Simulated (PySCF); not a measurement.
# Isomers of C4H8O: computed energies against enthalpies of formation

**Measured values to compare with.**

From CRC Handbook of Chemistry and Physics, for the gas at 298.15 K: enthalpy of formation of `CCC(C)=O` (2-butanone) -238.5 kJ/mol; enthalpy of formation of `CCCC=O` (butanal) -204.8 kJ/mol; enthalpy of formation of `C=COCC` (ethyl vinyl ether) -140.8 kJ/mol.

How close the calculation comes is told at the end.

Differences of these values give the isomerisation enthalpies. Geometries: PBE0-D3(BJ)/def2-SVP; runs in PySCF, gas phase, with a dispersion term only where the level names one. Total electronic energies (Eh):

```json
{"SMILES": "CCC(C)=O", "PBE0-D3(BJ)/def2-SVP": "-232.03282", "PBE0/pcSseg-1": "-232.16830", "B97-2/pcSseg-2": "-232.47546", "BHandHLYP/pcSseg-2": "-232.41657", "CAM-B3LYP/pcSseg-2": "-232.44561", "LC-wPBE/pcSseg-2": "-232.41877"}
{"SMILES": "CCCC=O", "PBE0-D3(BJ)/def2-SVP": "-232.02132", "PBE0/pcSseg-1": "-232.15665", "B97-2/pcSseg-2": "-232.46393", "BHandHLYP/pcSseg-2": "-232.40479", "CAM-B3LYP/pcSseg-2": "-232.43361", "LC-wPBE/pcSseg-2": "-232.40665"}
{"SMILES": "C=COCC", "PBE0-D3(BJ)/def2-SVP": "-231.99417", "PBE0/pcSseg-1": "-232.12936", "B97-2/pcSseg-2": "-232.43822", "BHandHLYP/pcSseg-2": "-232.38086", "CAM-B3LYP/pcSseg-2": "-232.41040", "LC-wPBE/pcSseg-2": "-232.37882"}
```

Geometry of `CCC(C)=O` (Å):
```
atom  x, y, z in Å
C1    -1.8214   -0.1245    0.8404
C2    -0.4456   -0.5546    0.3742
C3     0.4901    0.6064    0.1007
C4     1.8957    0.2521   -0.3218
O5     0.1288    1.7533    0.2127
H6    -2.4640   -0.9952    1.0360
H7    -1.7545    0.4719    1.7616
H8    -2.3113    0.5066    0.0854
H9    -0.5025   -1.1554   -0.5520
H10    0.0444   -1.2192    1.1082
H11    2.3902   -0.3510    0.4561
H12    1.8796   -0.3595   -1.2378
H13    2.4708    1.1691   -0.4995
```

Geometry of `CCCC=O` (Å):
```
atom  x, y, z in Å
C1    -1.7121   -0.1053    0.6395
C2    -0.2561   -0.5039    0.4677
C3     0.5350    0.4792   -0.3752
C4     1.9842    0.1270   -0.5461
O5     2.5181   -0.8322   -0.0569
H6    -2.2590   -0.8385    1.2509
H7    -1.8061    0.8750    1.1344
H8    -2.2284   -0.0335   -0.3316
H9    -0.1835   -1.5034    0.0086
H10    0.2339   -0.6027    1.4500
H11    0.5007    1.5017    0.0489
H12    0.1027    0.5924   -1.3881
H13    2.5706    0.8442   -1.1806
```

Geometry of `C=COCC` (Å):
```
atom  x, y, z in Å
C1     2.1956    0.0099   -0.4129
C2     1.4402    0.7053    0.4458
O3     0.1145    0.6344    0.6312
C4    -0.6121   -0.2740   -0.1637
C5    -2.0689   -0.1799    0.2147
H6     1.7943   -0.7364   -1.0998
H7     3.2702    0.1930   -0.4337
H8     1.8783    1.4473    1.1209
H9    -0.4614   -0.0334   -1.2333
H10   -0.2246   -1.2984   -0.0048
H11   -2.6664   -0.8819   -0.3849
H12   -2.2098   -0.4232    1.2780
H13   -2.4500    0.8373    0.0424
```

Zero-point and thermal terms are left out, so the computed numbers are electronic energies.

**Comparison with experiment**

Relative to `CCC(C)=O`, the lowest by measurement, in kJ/mol (measured: enthalpies at 298.15 K; computed: electronic energies):

```
  SMILES  measured  PBE0-D3(BJ)/def2-SVP  PBE0/pcSseg-1  B97-2/pcSseg-2  BHandHLYP/pcSseg-2  CAM-B3LYP/pcSseg-2  LC-wPBE/pcSseg-2
CCC(C)=O       0.0                   0.0            0.0             0.0                 0.0                 0.0               0.0
  CCCC=O      33.7                  30.2           30.6            30.3                30.9                31.5              31.8
  C=COCC      97.7                 101.5          102.2            97.8                93.8                92.4             104.9
```

Measured values: -238.5 kJ/mol (298.15 K; CRC Handbook of Chemistry and Physics) for the first row; the others come from the same table. Mean unsigned miss over the other isomers: B97-2/pcSseg-2 1.7, BHandHLYP/pcSseg-2 3.4, PBE0-D3(BJ)/def2-SVP 3.7, CAM-B3LYP/pcSseg-2 3.8, PBE0/pcSseg-1 3.8, LC-wPBE/pcSseg-2 4.6 kJ/mol. One conformer stands for `CCC(C)=O`, `CCCC=O` and `C=COCC`, not necessarily the lowest, while the measurement averages over conformers. Where a level misses, the cause wasn't examined.

Wall-clock times with 13 atoms in the input: PBE0/pcSseg-1 NMR shielding (3 runs), 6.2 to 13 s each; PBE0-D3(BJ)/def2-SVP geometry optimisation (3 runs), 27 to 41 s each; BHandHLYP/pcSseg-2 NMR shielding (2 runs), 26 to 37 s each; B97-2/pcSseg-2 NMR shielding (3 runs), 30 to 41 s each; CAM-B3LYP/pcSseg-2 NMR shielding (3 runs), 40 to 57 s each; LC-wPBE/pcSseg-2 NMR shielding (3 runs), 48 to 76 s each. They ran on one thread (processor not recorded). Each time covers all that its run computed.
